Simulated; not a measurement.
**SiOF (quartet): wB97M-V, B2PLYP, RPA-PBE over vertical spin and charge gaps and displaced geometries, cc-pVDZ**

Aim: run SiOF (quartet) with these functionals over vertical spin and charge gaps and displaced geometries, and hold them against the top wave-function level at the same points.

Computed with an electronic-structure code, Gaussian basis. Level: cc-pVDZ, all electrons in the functionals, frozen cores in the correlation of double hybrids and RPA.

Plan: wB97M-V, B2PLYP, RPA-PBE, at charge 0, quartet; charge 0, doublet; charge 0, sextet; charge 1, triplet; charge 1, quintet; displaced geometry v1; displaced geometry v2.

32 further runs of the same task are left out: 12 for a known fault of the program, 7 that didn't finish, 13 set aside as unsound or not needed.

## Step 1: What is computed

The geometry is a PBE0/def2-TZVP stationary point (not a proven minimum).

3 atoms, charge 0, spin multiplicity 4.

Atoms are counted from 1 here; the program's logs count them from 0.

Bond lengths: F1–Si3 1.602 Å, O2–Si3 1.725 Å. Angles: F1–Si3–O2 115.7°.

No dispersion term is added; wB97M-V holds VV10 nonlocal correlation.

The geometry shown and the zero of energy belong to the point charge 0, quartet. The yardstick, UCCSDT(Q), and other wave-function levels (R restricted, U unrestricted, valence and pair active spaces) come from earlier runs.

## Step 2: wB97M-V, charge 0, quartet

Input file in.yaml:

```yaml
crystal:
  periodic: [false, false, false]
  atoms:
    - {symbol: F, position_ang: [0.000000, 0.390347, 1.310206]}
    - {symbol: O, position_ang: [0.000000, 0.397529, -1.506653]}
    - {symbol: Si, position_ang: [0.000000, -0.490510, -0.027996]}
basis:
  gaussian: {orbitals: cc-pVDZ}
magnetization: {spin_polarized: true, initial_magnetization: 3}
hamiltonian: {xc: {name: wB97M-V}}
output: {orbitals: {seedname: orbitals}}
```

Started as:

```console
$ dft run in.yaml --threads 1 --pin off --events-out ev --progress --plain --max-ram 2393MiB
```

Standard output (excerpt; [...] marks lines left out):

```text
Functional definition: wB97M-V
  name "wB97M-V"
  cite "Mardirossian & Head-Gordon, J. Chem. Phys. 144, 214110 (2016) doi:10.1063/1.4952647"
  cite "Becke, J. Chem. Phys. 107, 8554 (1997) doi:10.1063/1.475007"
  cite "Vydrov & Van Voorhis, J. Chem. Phys. 133, 244103 (2010) doi:10.1063/1.3521275"
  # Of w^i u^j: cxij and so on, Table III.
[...]
  gx(w, u) = 1 - cx + cx01*u + cx10*w
  gss(w, u) = css00 + css04*u^4 + css10*w + css20*w^2 + css43*w^4*u^3
  gos(w, u) = cos00 + cos10*w + (cos20 + cos21*u)*w^2 + (cos60 + cos61*u)*w^6
[...]
      + integral(e_c_pw_mod_opposite_spin*gos(b97_w_opposite, b97_u_opposite)) + vv10(b, c)
443 factors; integrals over basis functions are off by at most 5.9e-4 eV
110 factors; integrals over basis functions are off by at most 8.7e-6 eV
[...]
mean field -12635.78427228 eV, -464.3565071640 hartree, gradient 6.5e-6 eV, S^2 3.754453; 2 other end points of the search recorded, 0 dependent functions left out
reference -12635.78429967 eV, -464.3565081705 hartree; 17, 14 occupied and 29, 32 virtual orbitals, 443 factors
Total energy: -12635.78429967 eV, -464.3565081705 hartree
```

It took 20 s on 1 thread of Arm Neoverse V1, shared host.

From the report: ⟨S²⟩ of the determinant 3.754 (pure quartet: 3.75).

## Step 3: wB97M-V, charge 0, doublet

Edit in.yaml of step 2 so:

```diff
@@ -8,3 +8,3 @@
   gaussian: {orbitals: cc-pVDZ}
-magnetization: {spin_polarized: true, initial_magnetization: 3}
+magnetization: {spin_polarized: true, initial_magnetization: 1}
 hamiltonian: {xc: {name: wB97M-V}}
```

The command is unchanged.

Standard output (excerpt; [...] marks lines left out):

```text
Functional definition: wB97M-V
  name "wB97M-V"
  cite "Mardirossian & Head-Gordon, J. Chem. Phys. 144, 214110 (2016) doi:10.1063/1.4952647"
  cite "Becke, J. Chem. Phys. 107, 8554 (1997) doi:10.1063/1.475007"
  cite "Vydrov & Van Voorhis, J. Chem. Phys. 133, 244103 (2010) doi:10.1063/1.3521275"
  # Of w^i u^j: cxij and so on, Table III.
[...]
  gx(w, u) = 1 - cx + cx01*u + cx10*w
  gss(w, u) = css00 + css04*u^4 + css10*w + css20*w^2 + css43*w^4*u^3
  gos(w, u) = cos00 + cos10*w + (cos20 + cos21*u)*w^2 + (cos60 + cos61*u)*w^6
[...]
      + integral(e_c_pw_mod_opposite_spin*gos(b97_w_opposite, b97_u_opposite)) + vv10(b, c)
443 factors; integrals over basis functions are off by at most 5.9e-4 eV
110 factors; integrals over basis functions are off by at most 8.7e-6 eV
[...]
mean field -12639.45369199 eV, -464.4913558511 hartree, gradient 1.4e-5 eV, S^2 0.761870; 3 other end points of the search recorded, 0 dependent functions left out
reference -12639.45372007 eV, -464.4913568832 hartree; 16, 15 occupied and 30, 31 virtual orbitals, 443 factors
Total energy: -12639.45372007 eV, -464.4913568832 hartree
```

Run time: 10 s. Hardware: 1 thread of Arm Neoverse V1, shared host.

From the report: ⟨S²⟩ of the determinant 0.762 (pure doublet: 0.75).

From charge 0, quartet: -354.0 kJ/mol.

## Step 4: wB97M-V, charge 0, sextet

Edit in.yaml of step 3 so:

```diff
@@ -8,4 +8,4 @@
   gaussian: {orbitals: cc-pVDZ}
-magnetization: {spin_polarized: true, initial_magnetization: 1}
+magnetization: {spin_polarized: true, initial_magnetization: 5}
 hamiltonian: {xc: {name: wB97M-V}}
-output: {orbitals: {seedname: orbitals}}
+output: {forces: true, orbitals: {seedname: orbitals}}
```

Same command.

Standard output (excerpt; [...] marks lines left out):

```text
Functional definition: wB97M-V
  name "wB97M-V"
  cite "Mardirossian & Head-Gordon, J. Chem. Phys. 144, 214110 (2016) doi:10.1063/1.4952647"
  cite "Becke, J. Chem. Phys. 107, 8554 (1997) doi:10.1063/1.475007"
  cite "Vydrov & Van Voorhis, J. Chem. Phys. 133, 244103 (2010) doi:10.1063/1.3521275"
  # Of w^i u^j: cxij and so on, Table III.
[...]
  gx(w, u) = 1 - cx + cx01*u + cx10*w
  gss(w, u) = css00 + css04*u^4 + css10*w + css20*w^2 + css43*w^4*u^3
  gos(w, u) = cos00 + cos10*w + (cos20 + cos21*u)*w^2 + (cos60 + cos61*u)*w^6
[...]
      + integral(e_c_pw_mod_opposite_spin*gos(b97_w_opposite, b97_u_opposite)) + vv10(b, c)
443 factors; integrals over basis functions are off by at most 5.9e-4 eV
110 factors; integrals over basis functions are off by at most 8.7e-6 eV
[...]
mean field -12627.21355334 eV, -464.0415390526 hartree, gradient 3.3e-5 eV, S^2 8.754005; 2 other end points of the search recorded, 0 dependent functions left out
[...]
reference -12627.21358096 eV, -464.0415400675 hartree; 18, 13 occupied and 28, 33 virtual orbitals, 443 factors
Total energy: -12627.21358096 eV, -464.0415400675 hartree
Atom 0 at     0.000000     0.390347     1.310206 Å, force    -0.000000     0.764314     3.746520 eV/Å
Atom 1 at     0.000000     0.397529    -1.506653 Å, force    -0.000000     3.853328    -8.980577 eV/Å
Atom 2 at     0.000000    -0.490510    -0.027996 Å, force     0.000000    -4.617642     5.234057 eV/Å
Dipole moment:     0.000000    -0.083264    -0.730760 e Å
```

Run time: 11 s. Hardware: 1 thread of Arm Neoverse V1, shared host.

From the report: ⟨S²⟩ of the determinant 8.754 (pure sextet: 8.75).

From charge 0, quartet: +826.9 kJ/mol.

## Step 5: wB97M-V, charge 1, triplet

Edit in.yaml of step 4 so:

```diff
@@ -8,3 +8,4 @@
   gaussian: {orbitals: cc-pVDZ}
-magnetization: {spin_polarized: true, initial_magnetization: 5}
+total_charge: 1
+magnetization: {spin_polarized: true, initial_magnetization: 2}
 hamiltonian: {xc: {name: wB97M-V}}
```

Same command.

Standard output (excerpt; [...] marks lines left out):

```text
Functional definition: wB97M-V
  name "wB97M-V"
  cite "Mardirossian & Head-Gordon, J. Chem. Phys. 144, 214110 (2016) doi:10.1063/1.4952647"
  cite "Becke, J. Chem. Phys. 107, 8554 (1997) doi:10.1063/1.475007"
  cite "Vydrov & Van Voorhis, J. Chem. Phys. 133, 244103 (2010) doi:10.1063/1.3521275"
  # Of w^i u^j: cxij and so on, Table III.
[...]
  gx(w, u) = 1 - cx + cx01*u + cx10*w
  gss(w, u) = css00 + css04*u^4 + css10*w + css20*w^2 + css43*w^4*u^3
  gos(w, u) = cos00 + cos10*w + (cos20 + cos21*u)*w^2 + (cos60 + cos61*u)*w^6
[...]
      + integral(e_c_pw_mod_opposite_spin*gos(b97_w_opposite, b97_u_opposite)) + vv10(b, c)
443 factors; integrals over basis functions are off by at most 5.9e-4 eV
110 factors; integrals over basis functions are off by at most 8.7e-6 eV
[...]
mean field -12628.65742813 eV, -464.0946004722 hartree, gradient 1.8e-6 eV, S^2 2.008312; 1 other end points of the search recorded, 0 dependent functions left out
[...]
reference -12628.65745527 eV, -464.0946014696 hartree; 16, 14 occupied and 30, 32 virtual orbitals, 443 factors
Total energy: -12628.65745527 eV, -464.0946014696 hartree
Atom 0 at     0.000000     0.390347     1.310206 Å, force    -0.000000    -0.082206    -0.291400 eV/Å
Atom 1 at     0.000000     0.397529    -1.506653 Å, force    -0.000000    -0.201879     0.501310 eV/Å
Atom 2 at     0.000000    -0.490510    -0.027996 Å, force     0.000000     0.284085    -0.209910 eV/Å
Dipole moment:    -0.000000    -0.650920    -0.132294 e Å
```

It took 13 s on 1 thread of Arm Neoverse V1, shared host.

From the report: ⟨S²⟩ of the determinant 2.008 (pure triplet: 2.00).

From charge 0, quartet: +687.6 kJ/mol.

## Step 6: wB97M-V, charge 1, quintet

Edit in.yaml of step 5 so:

```diff
@@ -9,4 +9,4 @@
 total_charge: 1
-magnetization: {spin_polarized: true, initial_magnetization: 2}
+magnetization: {spin_polarized: true, initial_magnetization: 4}
 hamiltonian: {xc: {name: wB97M-V}}
-output: {forces: true, orbitals: {seedname: orbitals}}
+output: {orbitals: {seedname: orbitals}}
```

The command is unchanged.

Standard output (excerpt; [...] marks lines left out):

```text
Functional definition: wB97M-V
  name "wB97M-V"
  cite "Mardirossian & Head-Gordon, J. Chem. Phys. 144, 214110 (2016) doi:10.1063/1.4952647"
  cite "Becke, J. Chem. Phys. 107, 8554 (1997) doi:10.1063/1.475007"
  cite "Vydrov & Van Voorhis, J. Chem. Phys. 133, 244103 (2010) doi:10.1063/1.3521275"
  # Of w^i u^j: cxij and so on, Table III.
[...]
  gx(w, u) = 1 - cx + cx01*u + cx10*w
  gss(w, u) = css00 + css04*u^4 + css10*w + css20*w^2 + css43*w^4*u^3
  gos(w, u) = cos00 + cos10*w + (cos20 + cos21*u)*w^2 + (cos60 + cos61*u)*w^6
[...]
      + integral(e_c_pw_mod_opposite_spin*gos(b97_w_opposite, b97_u_opposite)) + vv10(b, c)
443 factors; integrals over basis functions are off by at most 5.9e-4 eV
110 factors; integrals over basis functions are off by at most 8.7e-6 eV
[...]
mean field -12622.87861504 eV, -463.8822330082 hartree, gradient 4.1e-5 eV, S^2 6.004555; 0 other end points of the search recorded, 0 dependent functions left out
reference -12622.87864188 eV, -463.8822339948 hartree; 17, 13 occupied and 29, 33 virtual orbitals, 443 factors
Total energy: -12622.87864188 eV, -463.8822339948 hartree
```

Wall time 7.5 s (1 thread of Arm Neoverse V1, shared host).

From the report: ⟨S²⟩ of the determinant 6.005 (pure quintet: 6.00).

From charge 0, quartet: +1245.2 kJ/mol.

## Step 7: wB97M-V, displaced geometry v1

Input file in.yaml:

```yaml
crystal:
  periodic: [false, false, false]
  atoms:
    - {symbol: F, position_ang: [-0.020772, 0.375223, 1.336972]}
    - {symbol: O, position_ang: [-0.021605, 0.366262, -1.491040]}
    - {symbol: Si, position_ang: [0.026359, -0.462467, -0.054996]}
basis:
  gaussian: {orbitals: cc-pVDZ}
magnetization: {spin_polarized: true, initial_magnetization: 3}
hamiltonian: {xc: {name: wB97M-V}}
output: {forces: true, orbitals: {seedname: orbitals}}
```

Same command.

Standard output (excerpt; [...] marks lines left out):

```text
Functional definition: wB97M-V
  name "wB97M-V"
  cite "Mardirossian & Head-Gordon, J. Chem. Phys. 144, 214110 (2016) doi:10.1063/1.4952647"
  cite "Becke, J. Chem. Phys. 107, 8554 (1997) doi:10.1063/1.475007"
  cite "Vydrov & Van Voorhis, J. Chem. Phys. 133, 244103 (2010) doi:10.1063/1.3521275"
  # Of w^i u^j: cxij and so on, Table III.
[...]
  gx(w, u) = 1 - cx + cx01*u + cx10*w
  gss(w, u) = css00 + css04*u^4 + css10*w + css20*w^2 + css43*w^4*u^3
  gos(w, u) = cos00 + cos10*w + (cos20 + cos21*u)*w^2 + (cos60 + cos61*u)*w^6
[...]
      + integral(e_c_pw_mod_opposite_spin*gos(b97_w_opposite, b97_u_opposite)) + vv10(b, c)
443 factors; integrals over basis functions are off by at most 5.8e-4 eV
110 factors; integrals over basis functions are off by at most 7.1e-6 eV
[...]
mean field -12635.67491912 eV, -464.3524885095 hartree, gradient 9.0e-8 eV, S^2 3.753599; 2 other end points of the search recorded, 0 dependent functions left out
[...]
reference -12635.67494679 eV, -464.3524895265 hartree; 17, 14 occupied and 29, 32 virtual orbitals, 443 factors
Total energy: -12635.67494679 eV, -464.3524895265 hartree
Atom 0 at    -0.020772     0.375223     1.336972 Å, force    -0.035221     0.624625     0.874498 eV/Å
Atom 1 at    -0.021605     0.366262    -1.491040 Å, force    -0.096105     1.661877    -2.714552 eV/Å
Atom 2 at     0.026359    -0.462467    -0.054996 Å, force     0.131326    -2.286502     1.840053 eV/Å
Dipole moment:     0.012867    -0.226233    -0.084259 e Å
```

It took 24 s on 1 thread of Arm Neoverse V1, shared host.

From the report: ⟨S²⟩ of the determinant 3.754 (pure quartet: 3.75).

From charge 0, quartet: +10.6 kJ/mol.

## Step 8: wB97M-V, displaced geometry v2

Input file in.yaml:

```yaml
crystal:
  periodic: [false, false, false]
  atoms:
    - {symbol: F, position_ang: [0.081108, 0.398931, 1.305746]}
    - {symbol: O, position_ang: [-0.083767, 0.414487, -1.499519]}
    - {symbol: Si, position_ang: [-0.007146, -0.505976, -0.029043]}
basis:
  gaussian: {orbitals: cc-pVDZ}
magnetization: {spin_polarized: true, initial_magnetization: 3}
hamiltonian: {xc: {name: wB97M-V}}
output: {forces: true, orbitals: {seedname: orbitals}}
```

The command is unchanged.

Standard output (excerpt; [...] marks lines left out):

```text
Functional definition: wB97M-V
  name "wB97M-V"
  cite "Mardirossian & Head-Gordon, J. Chem. Phys. 144, 214110 (2016) doi:10.1063/1.4952647"
  cite "Becke, J. Chem. Phys. 107, 8554 (1997) doi:10.1063/1.475007"
  cite "Vydrov & Van Voorhis, J. Chem. Phys. 133, 244103 (2010) doi:10.1063/1.3521275"
  # Of w^i u^j: cxij and so on, Table III.
[...]
  gx(w, u) = 1 - cx + cx01*u + cx10*w
  gss(w, u) = css00 + css04*u^4 + css10*w + css20*w^2 + css43*w^4*u^3
  gos(w, u) = cos00 + cos10*w + (cos20 + cos21*u)*w^2 + (cos60 + cos61*u)*w^6
[...]
      + integral(e_c_pw_mod_opposite_spin*gos(b97_w_opposite, b97_u_opposite)) + vv10(b, c)
443 factors; integrals over basis functions are off by at most 6.0e-4 eV
110 factors; integrals over basis functions are off by at most 7.7e-6 eV
[...]
mean field -12635.81543477 eV, -464.3576523645 hartree, gradient 7.3e-8 eV, S^2 3.754723; 2 other end points of the search recorded, 0 dependent functions left out
[...]
reference -12635.81546202 eV, -464.3576533660 hartree; 17, 14 occupied and 29, 32 virtual orbitals, 443 factors
Total energy: -12635.81546202 eV, -464.3576533660 hartree
Atom 0 at     0.081108     0.398931     1.305746 Å, force     0.079786     0.724727     1.223770 eV/Å
Atom 1 at    -0.083767     0.414487    -1.499519 Å, force    -0.043696     0.417396    -0.818948 eV/Å
Atom 2 at    -0.007146    -0.505976    -0.029043 Å, force    -0.036090    -1.142123    -0.404823 eV/Å
Dipole moment:    -0.005079    -0.279620    -0.035250 e Å
```

Run time: 25 s. Hardware: 1 thread of Arm Neoverse V1, shared host.

From the report: ⟨S²⟩ of the determinant 3.755 (pure quartet: 3.75).

From charge 0, quartet: -3.0 kJ/mol.

## Step 9: B2PLYP, charge 0, quartet

Input file in.yaml:

```yaml
crystal:
  periodic: [false, false, false]
  atoms:
    - {symbol: F, position_ang: [0.000000, 0.390347, 1.310206]}
    - {symbol: O, position_ang: [0.000000, 0.397529, -1.506653]}
    - {symbol: Si, position_ang: [0.000000, -0.490510, -0.027996]}
basis:
  gaussian: {orbitals: cc-pVDZ}
magnetization: {spin_polarized: true, initial_magnetization: 3}
hamiltonian: {xc: {name: B2PLYP}}
correlation: {electrons: outside_noble_gas}
```

Launched as before.

Standard output (excerpt; [...] marks lines left out):

```text
Functional definition: B2PLYP
  name "B2PLYP"
  cite "Grimme, J. Chem. Phys. 124, 034108 (2006) doi:10.1063/1.2148954"
  cite "Becke, Phys. Rev. A 38, 3098 (1988) doi:10.1103/PhysRevA.38.3098"
  cite "Lee, Yang & Parr, Phys. Rev. B 37, 785 (1988) doi:10.1103/PhysRevB.37.785"
[...]
443 factors; integrals over basis functions are off by at most 5.9e-4 eV
[...]
mean field -12627.23894933 eV, -464.0424723380 hartree, gradient 2.9e-6 eV, S^2 3.758373; 3 other end points of the search recorded, 0 dependent functions left out
7 core orbitals not correlated: weight in the atoms' cores, before any rotation towards them, 1.000 or more for the frozen orbitals, at most 0.000 for the correlated occupied ones
reference -12627.23905342 eV, -464.0424761631 hartree; 10, 7 occupied and 29, 32 virtual orbitals, 443 factors
second order -12.56209342 eV of doubles, -0.00000000 eV of singles
Total energy: -12630.63081864 eV, -464.1671212360 hartree
```

Run time: 5 s. Hardware: 1 thread of Arm Neoverse V1, shared host.

From the report: ⟨S²⟩ of the determinant 3.758 (pure quartet: 3.75).

## Step 10: B2PLYP, charge 0, doublet

Edit in.yaml of step 9 so:

```diff
@@ -8,3 +8,3 @@
   gaussian: {orbitals: cc-pVDZ}
-magnetization: {spin_polarized: true, initial_magnetization: 3}
+magnetization: {spin_polarized: true, initial_magnetization: 1}
 hamiltonian: {xc: {name: B2PLYP}}
```

Launched as before.

Standard output (excerpt; [...] marks lines left out):

```text
Functional definition: B2PLYP
  name "B2PLYP"
  cite "Grimme, J. Chem. Phys. 124, 034108 (2006) doi:10.1063/1.2148954"
  cite "Becke, Phys. Rev. A 38, 3098 (1988) doi:10.1103/PhysRevA.38.3098"
  cite "Lee, Yang & Parr, Phys. Rev. B 37, 785 (1988) doi:10.1103/PhysRevB.37.785"
[...]
443 factors; integrals over basis functions are off by at most 5.9e-4 eV
[...]
mean field -12630.13666523 eV, -464.1489614332 hartree, gradient 6.7e-6 eV, S^2 0.773642; 7 other end points of the search recorded, 0 dependent functions left out
7 core orbitals not correlated: weight in the atoms' cores, before any rotation towards them, 1.000 or more for the frozen orbitals, at most 0.000 for the correlated occupied ones
reference -12630.13676494 eV, -464.1489650975 hartree; 9, 8 occupied and 30, 31 virtual orbitals, 443 factors
second order -14.37988188 eV of doubles, -0.00000000 eV of singles
Total energy: -12634.01933305 eV, -464.2916468437 hartree
```

Run time: 7 s. Hardware: 1 thread of Arm Neoverse V1, shared host.

From the report: ⟨S²⟩ of the determinant 0.774 (pure doublet: 0.75).

From charge 0, quartet: -326.9 kJ/mol.

## Step 11: B2PLYP, charge 0, sextet

Edit in.yaml of step 10 so:

```diff
@@ -8,3 +8,3 @@
   gaussian: {orbitals: cc-pVDZ}
-magnetization: {spin_polarized: true, initial_magnetization: 1}
+magnetization: {spin_polarized: true, initial_magnetization: 5}
 hamiltonian: {xc: {name: B2PLYP}}
```

The command is unchanged.

Standard output (excerpt; [...] marks lines left out):

```text
Functional definition: B2PLYP
  name "B2PLYP"
  cite "Grimme, J. Chem. Phys. 124, 034108 (2006) doi:10.1063/1.2148954"
  cite "Becke, Phys. Rev. A 38, 3098 (1988) doi:10.1103/PhysRevA.38.3098"
  cite "Lee, Yang & Parr, Phys. Rev. B 37, 785 (1988) doi:10.1103/PhysRevB.37.785"
[...]
443 factors; integrals over basis functions are off by at most 5.9e-4 eV
[...]
mean field -12619.17133808 eV, -463.7459930928 hartree, gradient 6.2e-6 eV, S^2 8.757410; 3 other end points of the search recorded, 0 dependent functions left out
7 core orbitals not correlated: weight in the atoms' cores, before any rotation towards them, 1.000 or more for the frozen orbitals, at most 0.000 for the correlated occupied ones
reference -12619.17144506 eV, -463.7459970243 hartree; 11, 6 occupied and 28, 33 virtual orbitals, 443 factors
second order -11.10861022 eV of doubles, -0.00000000 eV of singles
Total energy: -12622.17076982 eV, -463.8562201763 hartree
```

Wall time 3 s (1 thread of Arm Neoverse V1, shared host).

From the report: ⟨S²⟩ of the determinant 8.757 (pure sextet: 8.75).

From charge 0, quartet: +816.3 kJ/mol.

## Step 12: B2PLYP, charge 1, triplet

Edit in.yaml of step 11 so:

```diff
@@ -8,3 +8,4 @@
   gaussian: {orbitals: cc-pVDZ}
-magnetization: {spin_polarized: true, initial_magnetization: 5}
+total_charge: 1
+magnetization: {spin_polarized: true, initial_magnetization: 2}
 hamiltonian: {xc: {name: B2PLYP}}
```

The command is unchanged.

Standard output (excerpt; [...] marks lines left out):

```text
Functional definition: B2PLYP
  name "B2PLYP"
  cite "Grimme, J. Chem. Phys. 124, 034108 (2006) doi:10.1063/1.2148954"
  cite "Becke, Phys. Rev. A 38, 3098 (1988) doi:10.1103/PhysRevA.38.3098"
  cite "Lee, Yang & Parr, Phys. Rev. B 37, 785 (1988) doi:10.1103/PhysRevB.37.785"
[...]
443 factors; integrals over basis functions are off by at most 5.9e-4 eV
[...]
mean field -12619.80950362 eV, -463.7694452439 hartree, gradient 3.7e-6 eV, S^2 2.015283; 2 other end points of the search recorded, 0 dependent functions left out
7 core orbitals not correlated: weight in the atoms' cores, before any rotation towards them, 1.000 or more for the frozen orbitals, at most 0.000 for the correlated occupied ones
reference -12619.80960432 eV, -463.7694489445 hartree; 9, 7 occupied and 30, 32 virtual orbitals, 443 factors
second order -13.16559393 eV of doubles, -0.00000000 eV of singles
Total energy: -12623.36431468 eV, -463.9000821408 hartree
```

It took 3.1 s on 1 thread of Arm Neoverse V1, shared host.

From the report: ⟨S²⟩ of the determinant 2.015 (pure triplet: 2.00).

From charge 0, quartet: +701.1 kJ/mol.

## Step 13: B2PLYP, charge 1, quintet

Edit in.yaml of step 12 so:

```diff
@@ -9,3 +9,3 @@
 total_charge: 1
-magnetization: {spin_polarized: true, initial_magnetization: 2}
+magnetization: {spin_polarized: true, initial_magnetization: 4}
 hamiltonian: {xc: {name: B2PLYP}}
```

Same command.

Standard output (excerpt; [...] marks lines left out):

```text
Functional definition: B2PLYP
  name "B2PLYP"
  cite "Grimme, J. Chem. Phys. 124, 034108 (2006) doi:10.1063/1.2148954"
  cite "Becke, Phys. Rev. A 38, 3098 (1988) doi:10.1103/PhysRevA.38.3098"
  cite "Lee, Yang & Parr, Phys. Rev. B 37, 785 (1988) doi:10.1103/PhysRevB.37.785"
[...]
443 factors; integrals over basis functions are off by at most 5.9e-4 eV
[...]
mean field -12614.85399201 eV, -463.5873335513 hartree, gradient 7.0e-6 eV, S^2 6.007497; 0 other end points of the search recorded, 0 dependent functions left out
7 core orbitals not correlated: weight in the atoms' cores, before any rotation towards them, 1.000 or more for the frozen orbitals, at most 0.000 for the correlated occupied ones
reference -12614.85409859 eV, -463.5873374681 hartree; 10, 6 occupied and 29, 33 virtual orbitals, 443 factors
second order -11.06301098 eV of doubles, -0.00000000 eV of singles
Total energy: -12617.84111156 eV, -463.6971081698 hartree
```

It took 2.7 s on 1 thread of Arm Neoverse V1, shared host.

From the report: ⟨S²⟩ of the determinant 6.007 (pure quintet: 6.00).

From charge 0, quartet: +1234.0 kJ/mol.

(Continued in part 2 of 2.)
